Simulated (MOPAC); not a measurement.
Input for MOPAC: PM6 on CH4O (SMILES CO).

```
PM6 1SCF PRECISE CHARGE=0 THREADS=1
CH4O

C      0.73665814 1     0.27660955 1     0.26199625 1
O      0.50165710 1    -0.91355932 1     0.98111675 1
H     -0.19378940 1     0.76657654 1    -0.05503265 1
H      1.30308861 1     0.02065086 1    -0.63455461 1
H      1.32656423 1     1.00478854 1     0.83584063 1
H      0.00761938 1    -0.68724467 1     1.79612594 1
```

The log:

```
*******************************************************************************
 **                                                                           **
 **                              MOPAC v23.2.5                                **
 **                                                                           **
 *******************************************************************************
 ** MOPAC's Digital Object Identifier: https://doi.org/10.5281/zenodo.6511958 **
 **                                                                           **
 ** Please cite the open-source release paper for use of this MOPAC version:  **
 ** J. E. Moussa and J. J. P. Stewart (2026)                                  **
 ** MOPAC: An open-source semiempirical molecular orbital program             **
 ** J. Open Source Softw., 11(119), 8025, https://doi.org/10.21105/joss.08025 **
 *******************************************************************************

                              PM6 CALCULATION RESULTS

 *******************************************************************************
 *  PM6        - The PM6 Hamiltonian to be used
 *
 *
 *
 *                 CHARGE ON SYSTEM = 0
 *
 *
 *
 *  PRECISE    - TIGHTER CRITERIA TO BE USED
 *  1SCF       - DO 1 SCF AND THEN STOP
 *  THREADS=1  - MULTI-THREADING NOT USED
 *  T=         - A TIME OF 172800.0 SECONDS REQUESTED
 *  DUMP=N     - RESTART FILE WRITTEN EVERY 7200.0 SECONDS REQUESTED
 *******************************************************************************
PM6 1SCF PRECISE CHARGE=0 THREADS=1
 CH4O

   ATOM   CHEMICAL          X               Y               Z
  NUMBER   SYMBOL      (ANGSTROMS)     (ANGSTROMS)     (ANGSTROMS)

     1       C          0.73665814  *   0.27660955  *   0.26199625  *
     2       O          0.50165710  *  -0.91355932  *   0.98111675  *
     3       H         -0.19378940  *   0.76657654  *  -0.05503265  *
     4       H          1.30308861  *   0.02065086  *  -0.63455461  *
     5       H          1.32656423  *   1.00478854  *   0.83584063  *
     6       H          0.00761938  *  -0.68724467  *   1.79612594  *



          CARTESIAN COORDINATES

    NO.       ATOM           X           Y           Z

     1         C          0.7367      0.2766      0.2620
     2         O          0.5017     -0.9136      0.9811
     3         H         -0.1938      0.7666     -0.0550
     4         H          1.3031      0.0207     -0.6346
     5         H          1.3266      1.0048      0.8358
     6         H          0.0076     -0.6872      1.7961

 General Reference for PM6:
 "Optimization of Parameters for Semiempirical Methods V: Modification of NDDO Approximations
 and Application to 70 Elements", J. J. P. Stewart, J. Mol. Mod., 13, 1173-1213 (2007)
 URL: https://link.springer.com/article/10.1007/s00894-007-0233-4

           Empirical Formula: C H4 O  =     6 atoms



      MOLECULAR POINT GROUP   :   Cs


      RHF CALCULATION, NO. OF DOUBLY OCCUPIED LEVELS = 7


 -------------------------------------------------------------------------------
 PM6 1SCF PRECISE CHARGE=0 THREADS=1
 CH4O



     1SCF WAS SPECIFIED, SO BFGS WAS NOT USED
     SCF FIELD WAS ACHIEVED


                              PM6 CALCULATION
                                                       MOPAC v23.2.5 Linux




          FINAL HEAT OF FORMATION =        -47.60455 KCAL/MOL =    -199.17742 KJ/MOL


          COSMO AREA              =         66.20 SQUARE ANGSTROMS
          COSMO VOLUME            =         47.30 CUBIC ANGSTROMS

          IONIZATION POTENTIAL    =         10.484060 EV
          HOMO LUMO ENERGIES (EV) =        -10.484  2.802
          NO. OF FILLED LEVELS    =          7
          MOLECULAR WEIGHT        =         32.0420         POINT GROUP:  Cs

          MOLECULAR DIMENSIONS (Angstroms)

            Atom       Atom       Distance
            H     6    H     4     2.84386
            O     2    H     5     1.85100
            H     3    O     2     1.55658


          SCF CALCULATIONS        =          1





   ATOM   CHEMICAL          X               Y               Z
  NUMBER   SYMBOL      (ANGSTROMS)     (ANGSTROMS)     (ANGSTROMS)

     1       C          0.73665814  *   0.27660955  *   0.26199625  *
     2       O          0.50165710  *  -0.91355932  *   0.98111675  *
     3       H         -0.19378940  *   0.76657654  *  -0.05503265  *
     4       H          1.30308861  *   0.02065086  *  -0.63455461  *
     5       H          1.32656423  *   1.00478854  *   0.83584063  *
     6       H          0.00761938  *  -0.68724467  *   1.79612594  *

                             CARTESIAN COORDINATES

   1    C        0.736658140     0.276609550     0.261996250
   2    O        0.501657100    -0.913559320     0.981116750
   3    H       -0.193789400     0.766576540    -0.055032650
   4    H        1.303088610     0.020650860    -0.634554610
   5    H        1.326564230     1.004788540     0.835840630
   6    H        0.007619380    -0.687244670     1.796125940


           Empirical Formula: C H4 O  =     6 atoms



      MOLECULAR POINT GROUP   :   Cs


                  EIGENVALUES
 -30.06028 -24.71050 -18.10170 -15.37169 -15.12948 -12.41909 -10.48406   2.80234
   5.01254   5.20735   5.62798   5.97847


              NET ATOMIC CHARGES AND DIPOLE CONTRIBUTIONS

  ATOM NO.   TYPE          CHARGE      No. of ELECS.   s-Pop       p-Pop
    1          C          -0.186552        4.1866     1.08158     3.10497
    2          O          -0.511039        6.5110     1.81645     4.69459
    3          H           0.120445        0.8796     0.87955
    4          H           0.154428        0.8456     0.84557
    5          H           0.120084        0.8799     0.87992
    6          H           0.302634        0.6974     0.69737
 DIPOLE           X         Y         Z       TOTAL
 POINT-CHG.    -0.261     2.034    -0.053     2.051
 HYBRID        -0.187    -0.023     0.337     0.386
 SUM           -0.447     2.011     0.284     2.080


          ATOMIC ORBITAL ELECTRON POPULATIONS

     Atom    s        px        py        pz
    1  C   1.08158   1.12986   0.91360   1.06151
    2  O   1.81645   1.82664   1.39491   1.47304
    3  H   0.87955
    4  H   0.84557
    5  H   0.87992
    6  H   0.69737

 **********************
 *                    *
 * JOB ENDED NORMALLY *
 *                    *
 **********************




 == MOPAC DONE ==
```

The run finished.

Cost: around 0.03 core-seconds (rough).
